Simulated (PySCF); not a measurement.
CH5Si (SMILES C[SiH2-]), charge -1, singlet, at the geometry of the source list; PySCF with PBE/cc-pVDZ, IEF-PCM(methanol).

Here is a job for PySCF.
```python
from pyscf import gto, scf, dft, solvent

mol = gto.Mole()
mol.atom = '''
    C     0.000000    0.198748   -0.787253
    Si    0.000000    0.198748    1.092916
    H     0.000000   -0.821014   -1.179150
    H    -0.883140    0.708629   -1.179150
    H     0.883140    0.708629   -1.179150
    H    -1.204844   -0.496869    1.615895
    H     1.204844   -0.496869    1.615895
'''
mol.basis = 'cc-pvdz'
mol.charge = -1
mol.spin = 0
mol.verbose = 4
mol.build()

mf = dft.RKS(mol)
mf.xc = 'pbe'
mf = mf.PCM()
mf.with_solvent.method = 'IEF-PCM'
mf.with_solvent.eps = 32.613
mf.kernel()
mf.analyze()
```

The log (banner, timings and long lists left out):

```
PySCF version 2.14.0

[INPUT] verbose = 4
[INPUT] num. atoms = 7
[INPUT] num. electrons = 26
[INPUT] charge = -1
[INPUT] spin (= nelec alpha-beta = 2S) = 0
[INPUT] symmetry False subgroup None
[INPUT] Mole.unit = angstrom
[INPUT] Symbol           X                Y                Z      unit          X                Y                Z       unit  Magmom
[...]
nuclear repulsion = 55.6378959245586
number of shells = 25
number of NR pGTOs = 102
number of NR cGTOs = 57
basis = cc-pvdz
ecp = {}

******** <class 'pyscf.solvent._attach_solvent.PCMRKS'> ********
method = PCMRKS
initial guess = minao
damping factor = 0
level_shift factor = 0
DIIS = <class 'pyscf.scf.diis.CDIIS'>
diis_start_cycle = 1
diis_space = 8
diis_damp = 0
SCF conv_tol = 1e-09
SCF conv_tol_grad = None
SCF max_cycles = 50
direct_scf = True
direct_scf_tol = 1e-13
XC library pyscf.dft.libxc version 7.1.2
    S. Lehtola, C. Steigemann, M. J. T. Oliveira, and M. A. L. Marques,  SoftwareX 7, 1–5 (2018)
XC functionals = pbe
    J. P. Perdew, K. Burke, and M. Ernzerhof,  Phys. Rev. Lett. 77, 3865 (1996)
    J. P. Perdew, K. Burke, and M. Ernzerhof,  Phys. Rev. Lett. 78, 1396 (1997)
    J. P. Perdew, K. Burke, and M. Ernzerhof,  Phys. Rev. Lett. 77, 3865 (1996)
    J. P. Perdew, K. Burke, and M. Ernzerhof,  Phys. Rev. Lett. 78, 1396 (1997)
radial grids:
    Treutler-Ahlrichs [JCP 102, 346 (1995); DOI:10.1063/1.469408] (M4) radial grids

becke partition: Becke, JCP 88, 2547 (1988); DOI:10.1063/1.454033
pruning grids: <function nwchem_prune>
grids dens level: 3
symmetrized grids: False
atomic radii adjust function: <function treutler_atomic_radii_adjust>
small_rho_cutoff = 0
******** <class 'pyscf.solvent.pcm.PCM'> (In testing) ********

WARN: PCM is an experimental feature. It is still in testing.
Features and APIs may be changed in the future.

lebedev_order = 29 (302 grids per sphere)
eps = 32.613
frozen = False
Set gradient conv threshold to 3.16228e-05
Initial guess from minao.
tot grids = 82344
PCM E_diel = -0.0002345579457967
Solvent Energy = -0.0002345579457967
init E= -330.196318297152
[...]
PCM E_diel = -0.101619531949525
Solvent Energy = -0.101619531949525
cycle= 1 E= -330.346281121008  delta_E= -0.15  |g|= 0.49  |ddm|= 2.17
[...]
PCM E_diel = -0.0977000604713191
Solvent Energy = -0.0977000604713191
cycle= 2 E= -330.257323371439  delta_E= 0.089  |g|= 0.744  |ddm|= 1.66
[...]
PCM E_diel = -0.0969782495837718
Solvent Energy = -0.0969782495837718
cycle= 3 E= -330.429547071143  delta_E= -0.172  |g|= 0.07  |ddm|= 0.977
[...]
PCM E_diel = -0.098449123285323
Solvent Energy = -0.098449123285323
cycle= 4 E= -330.431438608356  delta_E= -0.00189  |g|= 0.0181  |ddm|= 0.139
[...]
PCM E_diel = -0.0981931883715816
Solvent Energy = -0.0981931883715816
cycle= 5 E= -330.431551347942  delta_E= -0.000113  |g|= 0.00372  |ddm|= 0.0302
[...]
PCM E_diel = -0.0981852073563293
Solvent Energy = -0.0981852073563293
cycle= 6 E= -330.431556614808  delta_E= -5.27e-06  |g|= 0.000456  |ddm|= 0.00682
[...]
PCM E_diel = -0.0981869887569431
Solvent Energy = -0.0981869887569431
cycle= 7 E= -330.431556704519  delta_E= -8.97e-08  |g|= 6.84e-05  |ddm|= 0.000886
[...]
PCM E_diel = -0.0981876478572661
Solvent Energy = -0.0981876478572661
cycle= 8 E= -330.431556706561  delta_E= -2.04e-09  |g|= 1.2e-05  |ddm|= 0.000149
[...]
PCM E_diel = -0.098187449095364
Solvent Energy = -0.098187449095364
cycle= 9 E= -330.431556706621  delta_E= -5.95e-11  |g|= 2.88e-06  |ddm|= 3.7e-05
[...]
PCM E_diel = -0.0981875004917674
Solvent Energy = -0.0981875004917674
Extra cycle  E= -330.431556706625  delta_E= -4.6e-12  |g|= 2.23e-06  |ddm|= 9.09e-06
converged SCF energy = -330.431556706625
**** SCF Summaries ****
Total Energy =                        -330.431556706625258
Nuclear Repulsion Energy =              55.637895924558570
One-electron Energy =                 -571.760782855516709
Two-electron Energy =                  185.789517724824634
Two-electron Coulomb Energy =          213.963825796290763
DFT Exchange-Correlation Energy =      -28.174308071466140
HOMO-LUMO gap [eV] =                     3.688955566143893
**** MO energy ****
[...]
 ** Mulliken pop on meta-lowdin orthogonal AOs  **
 ** Mulliken pop  **
 ** Mulliken atomic charges  **
charge of    0C =     -0.52011
charge of    1Si =     -0.48287
charge of    2H =      0.07723
charge of    3H =      0.10030
charge of    4H =      0.10030
charge of    5H =     -0.13743
charge of    6H =     -0.13743

WARN: System has nonzero charge -1; the dipole moment is origin-dependent.
Location of origin: [0. 0. 0.]

Dipole moment(X, Y, Z, Debye):  0.00000, -2.13477, -6.63536
```
